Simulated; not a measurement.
# CHP (triplet): PBE, BLYP, r2SCAN, B97M-V, PBE0, B3LYP over vertical spin and charge gaps, def2-QZVPP

Aim: run CHP (triplet) with these functionals over vertical spin and charge gaps, and hold them against the top wave-function level at the same points.

Program: an electronic-structure code, Gaussian basis. Level of theory: def2-QZVPP, all electrons in the functionals. These are calculated values, not measurements.

To be run: PBE, BLYP, r2SCAN, B97M-V, PBE0, B3LYP, at charge 0, triplet; charge 0, singlet; charge 0, quintet; charge 1, doublet; charge 1, quartet.

2 further runs of the same task are left out: 2 set aside as unsound or not needed.

**1. What is computed**

The geometry is a PBE0/def2-TZVP stationary point (not a proven minimum).

3 atoms, charge 0, spin multiplicity 3.

Atoms are counted from 1 here; the program's logs count them from 0.

Bond lengths: C1–P2 1.672 Å, C1–H3 1.091 Å. Angles: P2–C1–H3 130.8°.

No dispersion term is added; B97M-V holds VV10 nonlocal correlation. B3LYP takes the VWN-RPA correlation.

The geometry shown and the zero of energy belong to the point charge 0, triplet. The yardstick, UCCSD(T), and other wave-function levels (R restricted, U unrestricted, valence and pair active spaces) come from earlier runs.

**2. PBE, charge 0, triplet**

Contents of in.yaml:

```yaml
crystal:
  periodic: [false, false, false]
  atoms:
    - {symbol: C, position_ang: [0.000000, -0.134864, 1.152874]}
    - {symbol: P, position_ang: [0.000000, 0.032285, -0.510338]}
    - {symbol: H, position_ang: [0.000000, 0.614934, 1.944837]}
basis:
  gaussian: {orbitals: "def2-QZVPP.json"}
magnetization: {spin_polarized: true, initial_magnetization: 2}
hamiltonian: {xc: {name: PBE}}
output: {orbitals: {seedname: orbitals}}
```

Launch:

```
dft run in.yaml --threads 1 --pin off --events-out ev --progress --plain --max-ram 2393MiB
```

What it wrote (excerpt; [...] marks lines left out):

```text
Functional definition: PBE
  name "PBE"
  cite "Perdew, Burke & Ernzerhof, Phys. Rev. Lett. 77, 3865 (1996) doi:10.1103/PhysRevLett.77.3865"
  parent pbe
[...]
575 factors; their error is unknown
[...]
mean field -10332.63094185 eV, -379.7171834044 hartree, gradient 4.3e-6 eV, S^2 2.007799; 7 other end points of the search recorded, 0 dependent functions left out
reference -10332.63097422 eV, -379.7171845938 hartree; 12, 10 occupied and 145, 147 virtual orbitals, 575 factors
Total energy: -10332.63097422 eV, -379.7171845938 hartree
```

Wall time 8 s (1 thread of Arm Neoverse V2, shared host).

From the report: ⟨S²⟩ of the determinant 2.008 (pure triplet: 2.00).

**3. PBE, charge 0, singlet**

Changes to in.yaml since step 2:

```diff
@@ -8,3 +8,3 @@
   gaussian: {orbitals: "def2-QZVPP.json"}
-magnetization: {spin_polarized: true, initial_magnetization: 2}
+magnetization: {spin_polarized: true, initial_magnetization: 0}
 hamiltonian: {xc: {name: PBE}}
```

The command is unchanged.

What it wrote (excerpt; [...] marks lines left out):

```text
Functional definition: PBE
  name "PBE"
  cite "Perdew, Burke & Ernzerhof, Phys. Rev. Lett. 77, 3865 (1996) doi:10.1103/PhysRevLett.77.3865"
  parent pbe
[...]
575 factors; their error is unknown
[...]
mean field -10334.77045132 eV, -379.7958089271 hartree, gradient 7.9e-6 eV, S^2 0.000000; 1 other end points of the search recorded, 0 dependent functions left out
reference -10334.77048162 eV, -379.7958100404 hartree; 11, 11 occupied and 146, 146 virtual orbitals, 575 factors
Total energy: -10334.77048162 eV, -379.7958100404 hartree
```

Run time: 2.6 s. Hardware: 1 thread of Arm Neoverse V2, shared host.

From the report: ⟨S²⟩ of the determinant 0.000 (pure singlet: 0.00).

From charge 0, triplet: -206.4 kJ/mol.

**4. PBE, charge 0, quintet**

Changes to in.yaml since step 3:

```diff
@@ -8,3 +8,3 @@
   gaussian: {orbitals: "def2-QZVPP.json"}
-magnetization: {spin_polarized: true, initial_magnetization: 0}
+magnetization: {spin_polarized: true, initial_magnetization: 4}
 hamiltonian: {xc: {name: PBE}}
```

Launched as before.

What it wrote (excerpt; [...] marks lines left out):

```text
Functional definition: PBE
  name "PBE"
  cite "Perdew, Burke & Ernzerhof, Phys. Rev. Lett. 77, 3865 (1996) doi:10.1103/PhysRevLett.77.3865"
  parent pbe
[...]
575 factors; their error is unknown
[...]
mean field -10329.96990286 eV, -379.6193920252 hartree, gradient 1.9e-5 eV, S^2 6.010318; 0 other end points of the search recorded, 0 dependent functions left out
reference -10329.96993824 eV, -379.6193933252 hartree; 13, 9 occupied and 144, 148 virtual orbitals, 575 factors
Total energy: -10329.96993824 eV, -379.6193933252 hartree
```

Run time: 2.3 s. Hardware: 1 thread of Arm Neoverse V2, shared host.

From the report: ⟨S²⟩ of the determinant 6.010 (pure quintet: 6.00).

From charge 0, triplet: +256.8 kJ/mol.

**5. PBE, charge 1, doublet**

Changes to in.yaml since step 4:

```diff
@@ -8,3 +8,4 @@
   gaussian: {orbitals: "def2-QZVPP.json"}
-magnetization: {spin_polarized: true, initial_magnetization: 4}
+total_charge: 1
+magnetization: {spin_polarized: true, initial_magnetization: 1}
 hamiltonian: {xc: {name: PBE}}
```

Launched as before.

What it wrote (excerpt; [...] marks lines left out):

```text
Functional definition: PBE
  name "PBE"
  cite "Perdew, Burke & Ernzerhof, Phys. Rev. Lett. 77, 3865 (1996) doi:10.1103/PhysRevLett.77.3865"
  parent pbe
[...]
575 factors; their error is unknown
[...]
mean field -10324.44027311 eV, -379.4161818800 hartree, gradient 6.7e-6 eV, S^2 0.764965; 4 other end points of the search recorded, 0 dependent functions left out
reference -10324.44030768 eV, -379.4161831502 hartree; 11, 10 occupied and 146, 147 virtual orbitals, 575 factors
Total energy: -10324.44030768 eV, -379.4161831502 hartree
```

It took 8 s on 1 thread of Arm Neoverse V2, shared host; peak memory 0.25 GiB.

From the report: ⟨S²⟩ of the determinant 0.765 (pure doublet: 0.75).

From charge 0, triplet: +790.3 kJ/mol.

**6. PBE, charge 1, quartet**

Changes to in.yaml since step 5:

```diff
@@ -9,3 +9,3 @@
 total_charge: 1
-magnetization: {spin_polarized: true, initial_magnetization: 1}
+magnetization: {spin_polarized: true, initial_magnetization: 3}
 hamiltonian: {xc: {name: PBE}}
```

Same command.

What it wrote (excerpt; [...] marks lines left out):

```text
Functional definition: PBE
  name "PBE"
  cite "Perdew, Burke & Ernzerhof, Phys. Rev. Lett. 77, 3865 (1996) doi:10.1103/PhysRevLett.77.3865"
  parent pbe
[...]
575 factors; their error is unknown
[...]
mean field -10322.27715671 eV, -379.3366888184 hartree, gradient 1.8e-5 eV, S^2 3.757690; 4 other end points of the search recorded, 0 dependent functions left out
reference -10322.27719542 eV, -379.3366902407 hartree; 12, 9 occupied and 145, 148 virtual orbitals, 575 factors
Total energy: -10322.27719542 eV, -379.3366902407 hartree
```

Run time: 5.5 s. Hardware: 1 thread of Arm Neoverse V2, shared host.

From the report: ⟨S²⟩ of the determinant 3.758 (pure quartet: 3.75).

From charge 0, triplet: +999.0 kJ/mol.

**7. BLYP, charge 0, triplet**

Contents of in.yaml:

```yaml
crystal:
  periodic: [false, false, false]
  atoms:
    - {symbol: C, position_ang: [0.000000, -0.134864, 1.152874]}
    - {symbol: P, position_ang: [0.000000, 0.032285, -0.510338]}
    - {symbol: H, position_ang: [0.000000, 0.614934, 1.944837]}
basis:
  gaussian: {orbitals: "def2-QZVPP.json"}
magnetization: {spin_polarized: true, initial_magnetization: 2}
hamiltonian: {xc: {name: BLYP}}
```

Same command.

What it wrote (excerpt; [...] marks lines left out):

```text
Functional definition: BLYP
  name "BLYP"
  cite "Becke, Phys. Rev. A 38, 3098 (1988) doi:10.1103/PhysRevA.38.3098"
  cite "Lee, Yang & Parr, Phys. Rev. B 37, 785 (1988) doi:10.1103/PhysRevB.37.785"
[...]
575 factors; their error is unknown
[...]
mean field -10338.14528255 eV, -379.9198316873 hartree, gradient 2.4e-6 eV, S^2 2.006118; 7 other end points of the search recorded, 0 dependent functions left out
reference -10338.14553175 eV, -379.9198408453 hartree; 12, 10 occupied and 145, 147 virtual orbitals, 575 factors
Total energy: -10338.14553175 eV, -379.9198408453 hartree
```

Run time: 8 s. Hardware: 1 thread of Arm Neoverse V2, shared host.

From the report: ⟨S²⟩ of the determinant 2.006 (pure triplet: 2.00).

**8. BLYP, charge 0, singlet**

Changes to in.yaml since step 7:

```diff
@@ -8,3 +8,3 @@
   gaussian: {orbitals: "def2-QZVPP.json"}
-magnetization: {spin_polarized: true, initial_magnetization: 2}
+magnetization: {spin_polarized: true, initial_magnetization: 0}
 hamiltonian: {xc: {name: BLYP}}
```

The command is unchanged.

What it wrote (excerpt; [...] marks lines left out):

```text
Functional definition: BLYP
  name "BLYP"
  cite "Becke, Phys. Rev. A 38, 3098 (1988) doi:10.1103/PhysRevA.38.3098"
  cite "Lee, Yang & Parr, Phys. Rev. B 37, 785 (1988) doi:10.1103/PhysRevB.37.785"
[...]
575 factors; their error is unknown
[...]
mean field -10340.34527456 eV, -380.0006799023 hartree, gradient 7.1e-6 eV, S^2 0.000000; 1 other end points of the search recorded, 0 dependent functions left out
reference -10340.34552447 eV, -380.0006890862 hartree; 11, 11 occupied and 146, 146 virtual orbitals, 575 factors
Total energy: -10340.34552447 eV, -380.0006890862 hartree
```

It took 2.6 s on 1 thread of Arm Neoverse V2, shared host.

From the report: ⟨S²⟩ of the determinant 0.000 (pure singlet: 0.00).

From charge 0, triplet: -212.3 kJ/mol.

**9. BLYP, charge 0, quintet**

Changes to in.yaml since step 8:

```diff
@@ -8,3 +8,3 @@
   gaussian: {orbitals: "def2-QZVPP.json"}
-magnetization: {spin_polarized: true, initial_magnetization: 0}
+magnetization: {spin_polarized: true, initial_magnetization: 4}
 hamiltonian: {xc: {name: BLYP}}
```

Same command.

What it wrote (excerpt; [...] marks lines left out):

```text
Functional definition: BLYP
  name "BLYP"
  cite "Becke, Phys. Rev. A 38, 3098 (1988) doi:10.1103/PhysRevA.38.3098"
  cite "Lee, Yang & Parr, Phys. Rev. B 37, 785 (1988) doi:10.1103/PhysRevB.37.785"
[...]
575 factors; their error is unknown
[...]
mean field -10335.32008614 eV, -379.8160076339 hartree, gradient 1.4e-5 eV, S^2 6.007880; 0 other end points of the search recorded, 0 dependent functions left out
reference -10335.32033752 eV, -379.8160168720 hartree; 13, 9 occupied and 144, 148 virtual orbitals, 575 factors
Total energy: -10335.32033752 eV, -379.8160168720 hartree
```

Run time: 2.4 s. Hardware: 1 thread of Arm Neoverse V2, shared host.

From the report: ⟨S²⟩ of the determinant 6.008 (pure quintet: 6.00).

From charge 0, triplet: +272.6 kJ/mol.

**10. BLYP, charge 1, doublet**

Changes to in.yaml since step 9:

```diff
@@ -8,3 +8,4 @@
   gaussian: {orbitals: "def2-QZVPP.json"}
-magnetization: {spin_polarized: true, initial_magnetization: 4}
+total_charge: 1
+magnetization: {spin_polarized: true, initial_magnetization: 1}
 hamiltonian: {xc: {name: BLYP}}
```

The command is unchanged.

What it wrote (excerpt; [...] marks lines left out):

```text
Functional definition: BLYP
  name "BLYP"
  cite "Becke, Phys. Rev. A 38, 3098 (1988) doi:10.1103/PhysRevA.38.3098"
  cite "Lee, Yang & Parr, Phys. Rev. B 37, 785 (1988) doi:10.1103/PhysRevB.37.785"
[...]
575 factors; their error is unknown
[...]
mean field -10330.16314092 eV, -379.6264933927 hartree, gradient 2.2e-6 eV, S^2 0.761492; 4 other end points of the search recorded, 0 dependent functions left out
reference -10330.16339564 eV, -379.6265027536 hartree; 11, 10 occupied and 146, 147 virtual orbitals, 575 factors
Total energy: -10330.16339564 eV, -379.6265027536 hartree
```

Run time: 10 s. Hardware: 1 thread of Arm Neoverse V2, shared host.

From the report: ⟨S²⟩ of the determinant 0.761 (pure doublet: 0.75).

From charge 0, triplet: +770.2 kJ/mol.

**11. BLYP, charge 1, quartet**

Changes to in.yaml since step 10:

```diff
@@ -9,3 +9,3 @@
 total_charge: 1
-magnetization: {spin_polarized: true, initial_magnetization: 1}
+magnetization: {spin_polarized: true, initial_magnetization: 3}
 hamiltonian: {xc: {name: BLYP}}
```

Same command.

What it wrote (excerpt; [...] marks lines left out):

```text
Functional definition: BLYP
  name "BLYP"
  cite "Becke, Phys. Rev. A 38, 3098 (1988) doi:10.1103/PhysRevA.38.3098"
  cite "Lee, Yang & Parr, Phys. Rev. B 37, 785 (1988) doi:10.1103/PhysRevB.37.785"
[...]
575 factors; their error is unknown
[...]
mean field -10327.89630640 eV, -379.5431887607 hartree, gradient 1.3e-5 eV, S^2 3.755800; 7 other end points of the search recorded, 0 dependent functions left out
reference -10327.89656553 eV, -379.5431982836 hartree; 12, 9 occupied and 145, 148 virtual orbitals, 575 factors
Total energy: -10327.89656553 eV, -379.5431982836 hartree
```

Wall time 11 s (1 thread of Arm Neoverse V2, shared host); peak memory 0.25 GiB.

From the report: ⟨S²⟩ of the determinant 3.756 (pure quartet: 3.75).

From charge 0, triplet: +988.9 kJ/mol.

**12. r2SCAN, charge 0, triplet**

Changes to in.yaml since step 11:

```diff
@@ -8,4 +8,3 @@
   gaussian: {orbitals: "def2-QZVPP.json"}
-total_charge: 1
-magnetization: {spin_polarized: true, initial_magnetization: 3}
-hamiltonian: {xc: {name: BLYP}}
+magnetization: {spin_polarized: true, initial_magnetization: 2}
+hamiltonian: {xc: {name: r2SCAN}}
```

The command is unchanged.

What it wrote (excerpt; [...] marks lines left out):

```text
Functional definition: r2SCAN
  name "r2SCAN"
  cite "Furness, Kaplan, Ning, Perdew & Sun, J. Phys. Chem. Lett. 11, 8208 (2020) doi:10.1021/acs.jpclett.0c02405"
  cite "Furness, Kaplan, Ning, Perdew & Sun, J. Phys. Chem. Lett. 11, 9248 (2020) doi:10.1021/acs.jpclett.0c03077"
  parent r2scan
[...]
575 factors; their error is unknown
[...]
mean field -10337.01089634 eV, -379.8781437629 hartree, gradient 9.7e-6 eV, S^2 2.016807; 6 other end points of the search recorded, 0 dependent functions left out
reference -10337.01090900 eV, -379.8781442279 hartree; 12, 10 occupied and 145, 147 virtual orbitals, 575 factors
Total energy: -10337.01090900 eV, -379.8781442279 hartree
```

Run time: 15 s. Hardware: 1 thread of Arm Neoverse V2, shared host; peak memory 0.28 GiB.

From the report: ⟨S²⟩ of the determinant 2.017 (pure triplet: 2.00).

**13. r2SCAN, charge 0, singlet**

Changes to in.yaml since step 12:

```diff
@@ -8,3 +8,3 @@
   gaussian: {orbitals: "def2-QZVPP.json"}
-magnetization: {spin_polarized: true, initial_magnetization: 2}
+magnetization: {spin_polarized: true, initial_magnetization: 0}
 hamiltonian: {xc: {name: r2SCAN}}
```

Launched as before.

What it wrote (excerpt; [...] marks lines left out):

```text
Functional definition: r2SCAN
  name "r2SCAN"
  cite "Furness, Kaplan, Ning, Perdew & Sun, J. Phys. Chem. Lett. 11, 8208 (2020) doi:10.1021/acs.jpclett.0c02405"
  cite "Furness, Kaplan, Ning, Perdew & Sun, J. Phys. Chem. Lett. 11, 9248 (2020) doi:10.1021/acs.jpclett.0c03077"
  parent r2scan
[...]
575 factors; their error is unknown
[...]
mean field -10338.84682214 eV, -379.9456127916 hartree, gradient 3.0e-6 eV, S^2 0.000000; 3 other end points of the search recorded, 0 dependent functions left out
reference -10338.84683426 eV, -379.9456132368 hartree; 11, 11 occupied and 146, 146 virtual orbitals, 575 factors
Total energy: -10338.84683426 eV, -379.9456132368 hartree
```

Wall time 11 s (1 thread of Arm Neoverse V2, shared host); peak memory 0.26 GiB.

From the report: ⟨S²⟩ of the determinant 0.000 (pure singlet: 0.00).

From charge 0, triplet: -177.1 kJ/mol.

**14. r2SCAN, charge 0, quintet**

Changes to in.yaml since step 13:

```diff
@@ -8,3 +8,3 @@
   gaussian: {orbitals: "def2-QZVPP.json"}
-magnetization: {spin_polarized: true, initial_magnetization: 0}
+magnetization: {spin_polarized: true, initial_magnetization: 4}
 hamiltonian: {xc: {name: r2SCAN}}
```

The command is unchanged.

What it wrote (excerpt; [...] marks lines left out):

```text
Functional definition: r2SCAN
  name "r2SCAN"
  cite "Furness, Kaplan, Ning, Perdew & Sun, J. Phys. Chem. Lett. 11, 8208 (2020) doi:10.1021/acs.jpclett.0c02405"
  cite "Furness, Kaplan, Ning, Perdew & Sun, J. Phys. Chem. Lett. 11, 9248 (2020) doi:10.1021/acs.jpclett.0c03077"
  parent r2scan
[...]
575 factors; their error is unknown
[...]
mean field -10334.56883667 eV, -379.7883997253 hartree, gradient 4.6e-5 eV, S^2 6.022271; 0 other end points of the search recorded, 0 dependent functions left out
reference -10334.56884988 eV, -379.7884002109 hartree; 13, 9 occupied and 144, 148 virtual orbitals, 575 factors
Total energy: -10334.56884988 eV, -379.7884002109 hartree
```

Run time: 5 s. Hardware: 1 thread of Arm Neoverse V2, shared host.

From the report: ⟨S²⟩ of the determinant 6.022 (pure quintet: 6.00).

From charge 0, triplet: +235.6 kJ/mol.

**15. r2SCAN, charge 1, doublet**

Changes to in.yaml since step 14:

```diff
@@ -8,3 +8,4 @@
   gaussian: {orbitals: "def2-QZVPP.json"}
-magnetization: {spin_polarized: true, initial_magnetization: 4}
+total_charge: 1
+magnetization: {spin_polarized: true, initial_magnetization: 1}
 hamiltonian: {xc: {name: r2SCAN}}
```

Same command.

What it wrote (excerpt; [...] marks lines left out):

```text
Functional definition: r2SCAN
  name "r2SCAN"
  cite "Furness, Kaplan, Ning, Perdew & Sun, J. Phys. Chem. Lett. 11, 8208 (2020) doi:10.1021/acs.jpclett.0c02405"
  cite "Furness, Kaplan, Ning, Perdew & Sun, J. Phys. Chem. Lett. 11, 9248 (2020) doi:10.1021/acs.jpclett.0c03077"
  parent r2scan
[...]
575 factors; their error is unknown
[...]
mean field -10328.61033287 eV, -379.5694287494 hartree, gradient 5.8e-6 eV, S^2 0.789128; 6 other end points of the search recorded, 0 dependent functions left out
reference -10328.61034560 eV, -379.5694292173 hartree; 11, 10 occupied and 146, 147 virtual orbitals, 575 factors
Total energy: -10328.61034560 eV, -379.5694292173 hartree
```

It took 22 s on 1 thread of Arm Neoverse V2, shared host; peak memory 0.28 GiB.

From the report: ⟨S²⟩ of the determinant 0.789 (pure doublet: 0.75).

From charge 0, triplet: +810.5 kJ/mol.

**16. r2SCAN, charge 1, quartet**

Changes to in.yaml since step 15:

```diff
@@ -9,3 +9,3 @@
 total_charge: 1
-magnetization: {spin_polarized: true, initial_magnetization: 1}
+magnetization: {spin_polarized: true, initial_magnetization: 3}
 hamiltonian: {xc: {name: r2SCAN}}
```

Launched as before.

What it wrote (excerpt; [...] marks lines left out):

```text
Functional definition: r2SCAN
  name "r2SCAN"
  cite "Furness, Kaplan, Ning, Perdew & Sun, J. Phys. Chem. Lett. 11, 8208 (2020) doi:10.1021/acs.jpclett.0c02405"
  cite "Furness, Kaplan, Ning, Perdew & Sun, J. Phys. Chem. Lett. 11, 9248 (2020) doi:10.1021/acs.jpclett.0c03077"
  parent r2scan
[...]
575 factors; their error is unknown
[...]
mean field -10326.67727259 eV, -379.4983900945 hartree, gradient 2.6e-5 eV, S^2 3.765270; 4 other end points of the search recorded, 0 dependent functions left out
reference -10326.67728605 eV, -379.4983905890 hartree; 12, 9 occupied and 145, 148 virtual orbitals, 575 factors
Total energy: -10326.67728605 eV, -379.4983905890 hartree
```

Run time: 11 s. Hardware: 1 thread of Arm Neoverse V2, shared host; peak memory 0.25 GiB.

From the report: ⟨S²⟩ of the determinant 3.765 (pure quartet: 3.75).

From charge 0, triplet: +997.0 kJ/mol.

**17. B97M-V, charge 0, triplet**

Changes to in.yaml since step 16:

```diff
@@ -8,4 +8,3 @@
   gaussian: {orbitals: "def2-QZVPP.json"}
-total_charge: 1
-magnetization: {spin_polarized: true, initial_magnetization: 3}
-hamiltonian: {xc: {name: r2SCAN}}
+magnetization: {spin_polarized: true, initial_magnetization: 2}
+hamiltonian: {xc: {name: B97M-V}}
```

Launched as before.

What it wrote (excerpt; [...] marks lines left out):

```text
Functional definition: B97M-V
  name "B97M-V"
  cite "Mardirossian & Head-Gordon, J. Chem. Phys. 142, 074111 (2015) doi:10.1063/1.4907719"
  cite "Becke, J. Chem. Phys. 107, 8554 (1997) doi:10.1063/1.475007"
  cite "Vydrov & Van Voorhis, J. Chem. Phys. 133, 244103 (2010) doi:10.1063/1.3521275"
  # Of w^i u^j: cxij and so on, Table III.
[...]
  gx(w, u) = cx00 + cx01*u + cx02*u^2 + (cx10 + cx11*u)*w
[...]
  gos(w, u) = cos00 + cos01*u + cos03*u^3 + cos10*w + cos32*w^3*u^2
[...]
      + integral(e_c_pw_mod_opposite_spin*gos(b97_w_opposite, b97_u_opposite)) + vv10(b, c)
575 factors; their error is unknown
[...]
mean field -10335.83219952 eV, -379.8348274536 hartree, gradient 6.7e-6 eV, S^2 2.011123; 4 other end points of the search recorded, 0 dependent functions left out
reference -10335.83224624 eV, -379.8348291706 hartree; 12, 10 occupied and 145, 147 virtual orbitals, 575 factors
Total energy: -10335.83224624 eV, -379.8348291706 hartree
```

It took 26 s on 1 thread of Arm Neoverse V2, shared host; peak memory 0.32 GiB.

From the report: ⟨S²⟩ of the determinant 2.011 (pure triplet: 2.00).

**18. B97M-V, charge 0, singlet**

Changes to in.yaml since step 17:

```diff
@@ -8,3 +8,3 @@
   gaussian: {orbitals: "def2-QZVPP.json"}
-magnetization: {spin_polarized: true, initial_magnetization: 2}
+magnetization: {spin_polarized: true, initial_magnetization: 0}
 hamiltonian: {xc: {name: B97M-V}}
```

Launched as before.

What it wrote (excerpt; [...] marks lines left out):

```text
Functional definition: B97M-V
  name "B97M-V"
  cite "Mardirossian & Head-Gordon, J. Chem. Phys. 142, 074111 (2015) doi:10.1063/1.4907719"
  cite "Becke, J. Chem. Phys. 107, 8554 (1997) doi:10.1063/1.475007"
  cite "Vydrov & Van Voorhis, J. Chem. Phys. 133, 244103 (2010) doi:10.1063/1.3521275"
  # Of w^i u^j: cxij and so on, Table III.
[...]
  gx(w, u) = cx00 + cx01*u + cx02*u^2 + (cx10 + cx11*u)*w
[...]
  gos(w, u) = cos00 + cos01*u + cos03*u^3 + cos10*w + cos32*w^3*u^2
[...]
      + integral(e_c_pw_mod_opposite_spin*gos(b97_w_opposite, b97_u_opposite)) + vv10(b, c)
575 factors; their error is unknown
[...]
mean field -10337.86501164 eV, -379.9095319213 hartree, gradient 4.0e-6 eV, S^2 0.000000; 2 other end points of the search recorded, 0 dependent functions left out
reference -10337.86505637 eV, -379.9095335651 hartree; 11, 11 occupied and 146, 146 virtual orbitals, 575 factors
Total energy: -10337.86505637 eV, -379.9095335651 hartree
```

Run time: 19 s. Hardware: 1 thread of Arm Neoverse V2, shared host; peak memory 0.31 GiB.

From the report: ⟨S²⟩ of the determinant 0.000 (pure singlet: 0.00).

From charge 0, triplet: -196.1 kJ/mol.

(Continued in part 2 of 2.)
